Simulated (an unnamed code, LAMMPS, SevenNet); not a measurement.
**Ladder of methods for the longitudinal phonon frequency at X of fcc Au**

Reference value: 154 cm⁻¹ (measured, 298 K, not corrected to a static lattice; as tabulated in Greeff and Graf (2004), arXiv:cond-mat/0311614).

Task: What do EAM u3, Lennard-Jones jacobson2022, SevenNet-0, SevenNet-l3i5, LDA, PBE, PBEsol, r²SCAN give, and how far is each from the reference?

Result: 
```json
[
 {"level (code)": "EAM u3 (LAMMPS)", "value (cm⁻¹)": "115", "cell (Å³/atom)": "16.98", "difference (%)": "-25"},
 {"level (code)": "Lennard-Jones jacobson2022 (LAMMPS)", "value (cm⁻¹)": "264", "cell (Å³/atom)": "16.84", "difference (%)": "+71"},
 {"level (code)": "SevenNet-0 (SevenNet)", "value (cm⁻¹)": "106", "cell (Å³/atom)": "18.14", "difference (%)": "-31"},
 {"level (code)": "SevenNet-l3i5 (SevenNet)", "value (cm⁻¹)": "122", "cell (Å³/atom)": "18.13", "difference (%)": "-21"},
 {"level (code)": "LDA (unnamed code)", "value (cm⁻¹)": "156", "cell (Å³/atom)": "16.58", "difference (%)": "+1.3"},
 {"level (code)": "PBE (unnamed code)", "value (cm⁻¹)": "134", "cell (Å³/atom)": "17.98", "difference (%)": "-13.0"},
 {"level (code)": "PBEsol (unnamed code)", "value (cm⁻¹)": "149", "cell (Å³/atom)": "17.02", "difference (%)": "-3.2"},
 {"level (code)": "r²SCAN (unnamed code)", "value (cm⁻¹)": "138", "cell (Å³/atom)": "17.55", "difference (%)": "-10.4"}
]
```

Nearest, and too close to rank with a margin of 3.0 % (twice that across the reference) picked here for doubts on the reference and the settings, and for temperature and zero-point motion: LDA (+1.3 %), PBEsol (-3.2 %). Lennard-Jones jacobson2022 (+71 %) misses by most. Within 5 %: LDA, PBEsol.

The reference has no zero-point or thermal correction, while the calculations are for a static lattice, so the differences are not the levels' errors alone.  Density-functional levels without +SOC have no spin–orbit coupling. Each level is taken at its own relaxed cell. Cutoffs differ between the levels. The unnamed code's density-functional and Hartree–Fock values are scalar-relativistic unless marked +SOC, with PAW data made under PBE.

Empirical potentials (EAM u3, Lennard-Jones jacobson2022) are fitted to chosen data, which need not cover the solid at hand: agreement can be built in, and what lay outside the fit can be far off. Machine-learned potentials (SevenNet-0, SevenNet-l3i5) are trained on DFT data, which may include these solids.

Differences are worked out from the printed values.

The unnamed code is a first-principles code.
